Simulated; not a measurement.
# AlP2H (triplet): correlated methods under varied settings at a displaced geometry (v2)

Aim: run AlP2H (triplet) at one geometry under a spread of methods and options, and see what each costs and gives.

Method: the settings change from run to run; program: unnamed code, Gaussian basis.

28 further runs of the same task are left out: 4 for a known fault of the program, 7 that didn't finish, 17 set aside as unsound or not needed.

## (1) The geometry

The geometry is a PBE0/def2-TZVP stationary point (not a proven minimum) with its atoms shifted at random (size 0.100 Å).

4 atoms, charge 0, spin multiplicity 3.

Atoms are counted from 1 here; the program's logs count them from 0.

Bond lengths: Al1–P2 2.256 Å, Al1–P3 2.267 Å, Al1–H4 1.593 Å, P2–P3 2.163 Å. Angles: P2–Al1–P3 57.2°, P2–Al1–H4 154.0°, P3–Al1–H4 148.3°, Al1–P2–P3 61.7°, Al1–P3–P2 61.2°.

## (2) CCSD on UHF/cc-pVDZ

Input file in.yaml:

```yaml
crystal:
  periodic: [false, false, false]
  atoms:
    - {symbol: Al, position_ang: [0.087233, 0.006289, 1.347215]}
    - {symbol: P, position_ang: [-0.077641, 1.079417, -0.630502]}
    - {symbol: P, position_ang: [-0.001020, -1.082518, -0.638680]}
    - {symbol: H, position_ang: [0.082088, -0.073029, 2.938080]}
basis:
  gaussian: {orbitals: cc-pVDZ}
magnetization: {spin_polarized: true, initial_magnetization: 2}
hamiltonian: {pseudopotentials: {relativity: scalar}}
correlation: {method: ccsd, electrons: outside_noble_gas}
```

Launch:

```bash
> dft run in.yaml --threads 1 --pin off --events-out ev --progress --plain --max-ram 2393MiB
```

Log (excerpt; [...] marks lines left out):

```text
Functional definition: HF
  name "HF"
  cite "Fock, Z. Phys. 61, 126 (1930) doi:10.1007/BF01340294"
  parent pbe
[...]
608 factors; integrals over basis functions are off by at most 1.3e-3 eV
[...]
mean field -25192.12977189 eV, -925.7936932780 hartree, gradient 2.4e-6 eV, S^2 2.101216; 13 other end points of the search recorded, 0 dependent functions left out
determinant -25192.12977189 eV, -925.7936932780 hartree, with singles and doubles -25200.22094368 eV, -926.0910383569 hartree
determinant -25191.39302430 eV, -925.7666183036 hartree, with singles and doubles -25198.92688313 eV, -926.0434825090 hartree
determinant -25190.61561417 eV, -925.7380490081 hartree, with singles and doubles -25198.55292974 eV, -926.0297399754 hartree
determinant -25189.71159075 eV, -925.7048267602 hartree, with singles and doubles -25198.33033700 eV, -926.0215598431 hartree
determinant -25188.97393763 eV, -925.6777185080 hartree, with singles and doubles -25197.61643626 eV, -925.9953244746 hartree
determinant -25188.73271153 eV, -925.6688536124 hartree, with singles and doubles -25196.10229416 eV, -925.9396807790 hartree
15 core orbitals not correlated: weight in the atoms' cores, before any rotation towards them, 1.000 or more for the frozen orbitals, at most 0.000 for the correlated occupied ones
reference -25192.12977189 eV, -925.7936932780 hartree; 8, 6 occupied and 36, 38 virtual orbitals, 608 factors
second order -7.17600974 eV of doubles, -0.00000000 eV of singles
cycle   1  -8.09139756 eV  change   -2.3e-4 eV  update   1.1e-3
[...]
cycle   8  -8.09176762 eV  change    7.0e-6 eV  update   8.9e-6
Total energy: -25200.22153950 eV, -926.0910602531 hartree
Relativity: scalar
```

It took 10 s on 1 thread of Arm Neoverse V2, shared host.

From the report: ⟨S²⟩ of the determinant 2.101 (pure triplet: 2.00); correlation -8.0918 eV; T1 0.026; largest double amplitude 0.05.

## (3) CCSD(T) on ROHF/cc-pVDZ

in.yaml: that of step 2 with these lines changed.

```diff
@@ -9,4 +9,3 @@
   gaussian: {orbitals: cc-pVDZ}
-magnetization: {spin_polarized: true, initial_magnetization: 2}
-hamiltonian: {pseudopotentials: {relativity: scalar}}
-correlation: {method: ccsd, electrons: outside_noble_gas}
+magnetization: {spin_polarized: false, initial_magnetization: 2}
+correlation: {method: ccsd_t, electrons: valence}
```

The command is unchanged.

Log (excerpt; [...] marks lines left out):

```text
Functional definition: HF
  name "HF"
  cite "Fock, Z. Phys. 61, 126 (1930) doi:10.1007/BF01340294"
  parent pbe
[...]
608 factors; integrals over basis functions are off by at most 1.3e-3 eV
[...]
mean field -25141.36218316 eV, -923.9280188037 hartree, gradient 3.0e-6 eV, S^2 2.000000; 14 other end points of the search recorded, 0 dependent functions left out
[...]
determinant -25141.36218316 eV, -923.9280188037 hartree, with singles and doubles -25149.76904571 eV, -924.2369653040 hartree
determinant -25140.74599942 eV, -923.9053744690 hartree, with singles and doubles -25148.48710524 eV, -924.1898548606 hartree
determinant -25139.79333908 eV, -923.8703648472 hartree, with singles and doubles -25148.10419652 eV, -924.1757832248 hartree
determinant -25139.09916698 eV, -923.8448544929 hartree, with singles and doubles -25147.88091855 eV, -924.1675779108 hartree
determinant -25138.33876397 eV, -923.8169101979 hartree, with singles and doubles -25147.14383504 eV, -924.1404905915 hartree
determinant -25137.91038766 eV, -923.8011676589 hartree, with singles and doubles -25146.15303484 eV, -924.1040793555 hartree
15 core orbitals not correlated: weight in the atoms' cores, before any rotation towards them, 1.000 or more for the frozen orbitals, at most 0.000 for the correlated occupied ones
reference -25141.36218316 eV, -923.9280188037 hartree; 8, 6 occupied and 36, 38 virtual orbitals, 608 factors
second order -7.58017840 eV of doubles, -0.15786811 eV of singles
cycle   1  -8.40658974 eV  change    2.7e-4 eV  update   7.2e-4
[...]
cycle   8  -8.40650984 eV  change    1.3e-6 eV  update   8.6e-6
perturbative correction -0.43678755 eV, -0.0160516466 hartree
Total energy: -25150.20548055 eV, -924.2530039888 hartree
```

It took 15 s on 1 thread of Arm Neoverse V2, shared host.

From the report: correlation -8.8433 eV; T1 0.025; largest double amplitude 0.06.

## (4) CCSD(T) on ROHF/cc-pVDZ

in.yaml: that of step 3 with these lines changed.

```diff
@@ -10,2 +10,3 @@
 magnetization: {spin_polarized: false, initial_magnetization: 2}
-correlation: {method: ccsd_t, electrons: valence}
+correlation: {method: ccsd_t, electrons: outside_noble_gas}
+scf: {lower_state_search: off}
```

Launched as before.

Log (excerpt; [...] marks lines left out):

```text
Functional definition: HF
  name "HF"
  cite "Fock, Z. Phys. 61, 126 (1930) doi:10.1007/BF01340294"
  parent pbe
[...]
608 factors; integrals over basis functions are off by at most 1.3e-3 eV
[...]
mean field -25141.36218316 eV, -923.9280188037 hartree, gradient 3.0e-6 eV, S^2 2.000000; 0 other end points of the search recorded, 0 dependent functions left out
15 core orbitals not correlated: weight in the atoms' cores, before any rotation towards them, 1.000 or more for the frozen orbitals, at most 0.000 for the correlated occupied ones
reference -25141.36218316 eV, -923.9280188037 hartree; 8, 6 occupied and 36, 38 virtual orbitals, 608 factors
second order -7.58017840 eV of doubles, -0.15786811 eV of singles
cycle   1  -8.03258204 eV  change   -2.9e-1 eV  update   9.2e-2
[...]
cycle  12  -8.40651909 eV  change    2.6e-6 eV  update   1.6e-5
perturbative correction -0.43678733 eV, -0.0160516384 hartree
Total energy: -25150.20548958 eV, -924.2530043205 hartree
Checks for a lower state left out: stability, starts, cluster_reference, orbital_swaps, neighbouring_geometries, increment
```

Run time: 2.7 s. Hardware: 1 thread of Arm Neoverse V2, shared host.

From the report: correlation -8.8433 eV; T1 0.025; largest double amplitude 0.06.

## (5) CCSDT(Q)/B on UHF/6-31G

in.yaml: that of step 4 with these lines changed.

```diff
@@ -8,5 +8,4 @@
 basis:
-  gaussian: {orbitals: cc-pVDZ}
-magnetization: {spin_polarized: false, initial_magnetization: 2}
-correlation: {method: ccsd_t, electrons: outside_noble_gas}
-scf: {lower_state_search: off}
+  gaussian: {orbitals: 6-31G}
+magnetization: {spin_polarized: true, initial_magnetization: 2}
+correlation: {method: ccsdt_q_b, electrons: outside_noble_gas}
```

Same command.

Log (excerpt; [...] marks lines left out):

```text
Functional definition: HF
  name "HF"
  cite "Fock, Z. Phys. 61, 126 (1930) doi:10.1007/BF01340294"
  parent pbe
[...]
833 factors; integrals over basis functions are off by at most 8.9e-8 eV
[...]
mean field -25137.67344815 eV, -923.7924602923 hartree, gradient 3.0e-6 eV, S^2 2.106653; 11 other end points of the search recorded, 0 dependent functions left out
determinant -25137.67344815 eV, -923.7924602923 hartree, with singles and doubles -25141.88493968 eV, -923.9472297514 hartree
determinant -25136.79632768 eV, -923.7602267097 hartree, with singles and doubles -25140.39471827 eV, -923.8924651249 hartree
determinant -25136.37759449 eV, -923.7448385489 hartree, with singles and doubles -25140.31754433 eV, -923.8896290350 hartree
determinant -25135.18723658 eV, -923.7010937025 hartree, with singles and doubles -25140.13237675 eV, -923.8828242518 hartree
determinant -25134.61152863 eV, -923.6799368256 hartree, with singles and doubles -25138.39304282 eV, -923.8189049088 hartree
determinant -25134.32737972 eV, -923.6694945458 hartree, with singles and doubles -25139.25649541 eV, -923.8506362063 hartree
15 core orbitals not correlated: weight in the atoms' cores, before any rotation towards them, 1.000 or more for the frozen orbitals, at most 0.000 for the correlated occupied ones
reference -25137.67344815 eV, -923.7924602923 hartree; 8, 6 occupied and 18, 20 virtual orbitals, 833 factors
second order -3.57301964 eV of doubles, -0.00000000 eV of singles
cycle   1  -3.90241970 eV  change   -3.3e-1 eV  update   9.8e-2
[...]
cycle  18  -4.40433282 eV  change    2.9e-7 eV  update   1.4e-6
perturbative correction -0.02195586 eV, -0.0008068628 hartree
Total energy: -25142.09973682 eV, -923.9551234008 hartree
```

Wall time 17 s (1 thread of Arm Neoverse V2, shared host); peak memory 0.3 GiB.

From the report: ⟨S²⟩ of the determinant 2.107 (pure triplet: 2.00); correlation -4.4263 eV; T1 0.028; largest double amplitude 0.09.

## (6) BCCD(T) on ROHF/cc-pVDZ

in.yaml: that of step 5 with these lines changed.

```diff
@@ -8,4 +8,5 @@
 basis:
-  gaussian: {orbitals: 6-31G}
-magnetization: {spin_polarized: true, initial_magnetization: 2}
-correlation: {method: ccsdt_q_b, electrons: outside_noble_gas}
+  gaussian: {orbitals: cc-pVDZ}
+magnetization: {spin_polarized: false, initial_magnetization: 2}
+correlation: {method: bccd_t, electrons: outside_noble_gas}
+accuracy: high
```

Launched as before.

Log (excerpt; [...] marks lines left out):

```text
Functional definition: HF
  name "HF"
  cite "Fock, Z. Phys. 61, 126 (1930) doi:10.1007/BF01340294"
  parent pbe
[...]
1263 factors; integrals over basis functions are off by at most 3.3e-9 eV
[...]
mean field -25141.36230290 eV, -923.9280232043 hartree, gradient 2.3e-8 eV, S^2 2.000000; 14 other end points of the search recorded, 0 dependent functions left out
[...]
determinant -25141.36230290 eV, -923.9280232043 hartree, with singles and doubles -25149.76915828 eV, -924.2369694409 hartree
determinant -25140.74610293 eV, -923.9053782730 hartree, with singles and doubles -25148.48721674 eV, -924.1898589584 hartree
determinant -25139.79345908 eV, -923.8703692573 hartree, with singles and doubles -25148.10431518 eV, -924.1757875854 hartree
determinant -25139.09929492 eV, -923.8448591947 hartree, with singles and doubles -25147.88103887 eV, -924.1675823323 hartree
determinant -25138.33888871 eV, -923.8169147818 hartree, with singles and doubles -25147.14395374 eV, -924.1404949535 hartree
determinant -25137.91049593 eV, -923.8011716376 hartree, with singles and doubles -25146.15315523 eV, -924.1040837800 hartree
15 core orbitals not correlated: weight in the atoms' cores, before any rotation towards them, 1.000 or more for the frozen orbitals, at most 0.000 for the correlated occupied ones
reference -25141.36230290 eV, -923.9280232043 hartree; 8, 6 occupied and 36, 38 virtual orbitals, 1263 factors
second order -7.58020003 eV of doubles, -0.15786739 eV of singles
cycle   1  -8.40662895 eV  change    2.3e-4 eV  update   8.3e-3
[...]
cycle  31  -8.40607495 eV  change  -6.3e-11 eV  update   1.0e-9
perturbative correction -0.43703189 eV, -0.0160606257 hartree
Total energy: -25150.20540974 eV, -924.2530013865 hartree
```

Wall time 30 s (1 thread of Arm Neoverse V2, shared host); peak memory 0.31 GiB.

From the report: correlation -8.8431 eV; largest double amplitude 0.05.

## (7) CCSD(T)/6-31G

in.yaml: that of step 6 with these lines changed.

```diff
@@ -8,5 +8,6 @@
 basis:
-  gaussian: {orbitals: cc-pVDZ}
+  gaussian: {orbitals: 6-31G}
 magnetization: {spin_polarized: false, initial_magnetization: 2}
-correlation: {method: bccd_t, electrons: outside_noble_gas}
-accuracy: high
+hamiltonian: {xc: {name: PBE}}
+correlation: {method: ccsd_t, electrons: outside_noble_gas, diis_vectors: 4}
+output: {forces: true}
```

Same command.

Log (excerpt; [...] marks lines left out):

```text
Functional definition: PBE
  name "PBE"
  cite "Perdew, Burke & Ernzerhof, Phys. Rev. Lett. 77, 3865 (1996) doi:10.1103/PhysRevLett.77.3865"
  parent pbe
[...]
450 factors; integrals over basis functions are off by at most 1.4e-4 eV
[...]
mean field -25173.75388558 eV, -925.1183919120 hartree, gradient 6.3e-7 eV, S^2 2.000000; 1 other end points of the search recorded, 0 dependent functions left out
[...]
15 core orbitals not correlated: weight in the atoms' cores, before any rotation towards them, 1.000 or more for the frozen orbitals, at most 0.000 for the correlated occupied ones
reference -25136.87726684 eV, -923.7632011689 hartree; 8, 6 occupied and 18, 20 virtual orbitals, 450 factors
second order -4.17994164 eV of doubles, -0.38742763 eV of singles
cycle   1  -4.52181192 eV  change    3.3e-2 eV  update   8.6e-2
[...]
cycle  16  -4.77494551 eV  change   -1.8e-7 eV  update   5.6e-7
perturbative correction -0.20519589 eV, -0.0075408099 hartree
[...]
Total energy: -25141.85740824 eV, -923.9462179899 hartree
Atom 0 at     0.087233     0.006289     1.347215 Å, force     0.057208    -0.046593     2.179841 eV/Å
Atom 1 at    -0.077641     1.079417    -0.630502 Å, force    -0.161555     3.081454    -1.125475 eV/Å
Atom 2 at    -0.001020    -1.082518    -0.638680 Å, force     0.055342    -3.067380    -1.162108 eV/Å
Atom 3 at     0.082088    -0.073029     2.938080 Å, force     0.049005     0.032520     0.107741 eV/Å
Dipole moment:     0.046817     0.014034     0.528120 e Å
```

Wall time 5.5 s (1 thread of Arm Neoverse V2, shared host).

From the report: correlation -4.9801 eV; T1 0.025; largest double amplitude 0.07. The orbitals are Kohn-Sham ones, so correlation energy and T1 don't compare with those on Hartree-Fock orbitals.

## (8) CCSD/cc-pVDZ

in.yaml: that of step 7 with these lines changed.

```diff
@@ -8,6 +8,6 @@
 basis:
-  gaussian: {orbitals: 6-31G}
+  gaussian: {orbitals: cc-pVDZ}
 magnetization: {spin_polarized: false, initial_magnetization: 2}
-hamiltonian: {xc: {name: PBE}}
-correlation: {method: ccsd_t, electrons: outside_noble_gas, diis_vectors: 4}
+hamiltonian: {xc: {name: r2SCAN}}
+correlation: {method: ccsd, electrons: outside_noble_gas, diis_vectors: 1}
 output: {forces: true}
```

Launched as before.

Log (excerpt; [...] marks lines left out):

```text
Functional definition: r2SCAN
  name "r2SCAN"
  cite "Furness, Kaplan, Ning, Perdew & Sun, J. Phys. Chem. Lett. 11, 8208 (2020) doi:10.1021/acs.jpclett.0c02405"
  cite "Furness, Kaplan, Ning, Perdew & Sun, J. Phys. Chem. Lett. 11, 9248 (2020) doi:10.1021/acs.jpclett.0c03077"
  parent r2scan
[...]
608 factors; integrals over basis functions are off by at most 1.3e-3 eV
[...]
mean field -25187.13978102 eV, -925.6103144960 hartree, gradient 6.6e-6 eV, S^2 2.000000; 1 other end points of the search recorded, 0 dependent functions left out
[...]
15 core orbitals not correlated: weight in the atoms' cores, before any rotation towards them, 1.000 or more for the frozen orbitals, at most 0.000 for the correlated occupied ones
reference -25141.01290978 eV, -923.9151832439 hartree; 8, 6 occupied and 36, 38 virtual orbitals, 608 factors
second order -7.89668063 eV of doubles, -0.34982308 eV of singles
cycle   1  -8.25739964 eV  change   -9.7e-3 eV  update   9.5e-2
[...]
cycle  23  -8.63635418 eV  change    2.4e-7 eV  update   6.5e-7
[...]
Total energy: -25149.64926396 eV, -924.2325634061 hartree
Atom 0 at     0.087233     0.006289     1.347215 Å, force    -0.076476    -0.070486     1.024440 eV/Å
Atom 1 at    -0.077641     1.079417    -0.630502 Å, force    -0.010326     0.448802    -0.357140 eV/Å
Atom 2 at    -0.001020    -1.082518    -0.638680 Å, force     0.017549    -0.437587    -0.402203 eV/Å
Atom 3 at     0.082088    -0.073029     2.938080 Å, force     0.069253     0.059271    -0.265097 eV/Å
Dipole moment:     0.051571     0.011554     0.460939 e Å
```

Run time: 17 s. Hardware: 1 thread of Arm Neoverse V2, shared host.

From the report: correlation -8.6364 eV; T1 0.022; largest double amplitude 0.05. The orbitals are Kohn-Sham ones, so correlation energy and T1 don't compare with those on Hartree-Fock orbitals.

## (9) CCSD(T) on UHF/cc-pVDZ

Input file in.yaml:

```yaml
crystal:
  periodic: [false, false, false]
  atoms:
    - {symbol: Al, position_ang: [0.087233, 0.006289, 1.347215]}
    - {symbol: P, position_ang: [-0.077641, 1.079417, -0.630502]}
    - {symbol: P, position_ang: [-0.001020, -1.082518, -0.638680]}
    - {symbol: H, position_ang: [0.082088, -0.073029, 2.938080]}
basis:
  gaussian: {orbitals: cc-pVDZ}
magnetization: {spin_polarized: true, initial_magnetization: 2}
correlation: {method: ccsd_t, electrons: valence}
scf: {omitted_lower_state_checks: [cluster_reference]}
```

Launched as before.

Log (excerpt; [...] marks lines left out):

```text
Functional definition: HF
  name "HF"
  cite "Fock, Z. Phys. 61, 126 (1930) doi:10.1007/BF01340294"
  parent pbe
[...]
608 factors; integrals over basis functions are off by at most 1.3e-3 eV
[...]
mean field -25141.71053699 eV, -923.9408205710 hartree, gradient 2.3e-6 eV, S^2 2.100484; 6 other end points of the search recorded, 0 dependent functions left out
15 core orbitals not correlated: weight in the atoms' cores, before any rotation towards them, 1.000 or more for the frozen orbitals, at most 0.000 for the correlated occupied ones
reference -25141.71053699 eV, -923.9408205710 hartree; 8, 6 occupied and 36, 38 virtual orbitals, 608 factors
second order -7.16766750 eV of doubles, -0.00000000 eV of singles
cycle   1  -7.68218860 eV  change   -5.1e-1 eV  update   9.5e-2
[...]
cycle  12  -8.08369217 eV  change   -2.1e-6 eV  update   1.5e-5
perturbative correction -0.40561490 eV, -0.0149060728 hartree
Total energy: -25150.19984406 eV, -924.2527968516 hartree
Checks for a lower state left out: cluster_reference
```

It took 4.1 s on 1 thread of Arm Neoverse V2, shared host.

From the report: ⟨S²⟩ of the determinant 2.100 (pure triplet: 2.00); correlation -8.4893 eV; T1 0.025; largest double amplitude 0.05.

## (10) MP2 on UHF/cc-pVDZ

in.yaml: that of step 9 with these lines changed.

```diff
@@ -10,3 +10,2 @@
 magnetization: {spin_polarized: true, initial_magnetization: 2}
-correlation: {method: ccsd_t, electrons: valence}
-scf: {omitted_lower_state_checks: [cluster_reference]}
+correlation: {method: mp2, electrons: valence}
```

Same command.

Log:

```text
Functional definition: HF
  name "HF"
  cite "Fock, Z. Phys. 61, 126 (1930) doi:10.1007/BF01340294"
  parent pbe
  exchange = exact_x
  correlation = 0
608 factors; integrals over basis functions are off by at most 1.3e-3 eV
mean field evaluation 1: about -25140.6116 eV, gradient 9.1e0 eV
mean field evaluation 2: about -25140.6209 eV, gradient 9.1e0 eV
mean field evaluation 4: about -25141.6527 eV, gradient 1.6e0 eV
mean field evaluation 8: about -25141.7105 eV, gradient 1.6e-2 eV
mean field evaluation 16: about -25141.6870 eV, gradient 7.7e-1 eV
mean field evaluation 32: about -25141.7095 eV, gradient 1.4e-1 eV
mean field -25141.71053699 eV, -923.9408205710 hartree, gradient 2.3e-6 eV, S^2 2.100484; 6 other end points of the search recorded, 0 dependent functions left out
15 core orbitals not correlated: weight in the atoms' cores, before any rotation towards them, 1.000 or more for the frozen orbitals, at most 0.000 for the correlated occupied ones
reference -25141.71053699 eV, -923.9408205710 hartree; 8, 6 occupied and 36, 38 virtual orbitals, 608 factors
second order -7.16766750 eV of doubles, -0.00000000 eV of singles
Total energy: -25148.87820450 eV, -924.2042274933 hartree
```

Run time: 1.5 s. Hardware: 1 thread of Arm Neoverse V2, shared host.

From the report: ⟨S²⟩ of the determinant 2.100 (pure triplet: 2.00).

## (11) The runs in one table

Where basis and cores are those of an earlier UCCSDT(Q)/cc-pVDZ run (-25150.2803 eV), and the state is the same kind, the miss against it is given.

| level | correlated | functions | energy (eV) | from UCCSDT(Q) (meV) | time |
| --- | --- | --- | --- | --- | --- |
| CCSD on UHF/cc-pVDZ (relativity set) | outside noble gas | 59 | -25200.2215 |  | 10 s |
| CCSD(T) on ROHF/cc-pVDZ | valence | 59 | -25150.2055 | 74.8 | 15 s |
| CCSD(T) on ROHF/cc-pVDZ | outside noble gas | 59 | -25150.2055 | 74.8 | 2.7 s |
| CCSDT(Q)/B on UHF/6-31G | outside noble gas | 41 | -25142.0997 |  | 17 s |
| BCCD(T) on ROHF/cc-pVDZ | outside noble gas | 59 | -25150.2054 | 74.9 | 30 s |
| CCSD(T)/6-31G (on PBE orbitals) | outside noble gas | 41 | -25141.8574 |  | 5.5 s |
| CCSD/cc-pVDZ (on r2SCAN orbitals) | outside noble gas | 59 | -25149.6493 | 631.1 | 17 s |
| CCSD(T) on UHF/cc-pVDZ | valence | 59 | -25150.1998 | 80.5 | 4.1 s |
| MP2 on UHF/cc-pVDZ | valence | 59 | -25148.8782 | 1402.1 | 1.5 s |

## (12) What came out

| quantity | value |
| --- | --- |
| runs | 9 |
| quickest | MP2 on UHF/cc-pVDZ, 1.5 s |
| slowest | BCCD(T) on ROHF/cc-pVDZ, 30 s |

What this shows: Total energies in different bases, with other cores or another treatment of relativity can't be set against each other. BCCD(T) on ROHF/cc-pVDZ took 20 times as long as MP2 on UHF/cc-pVDZ; the jobs differ in more than the method. Among the correlated runs with a miss given, it spans +75 to +1402 meV. Cores frozen from Kohn-Sham orbitals shift the total energy.
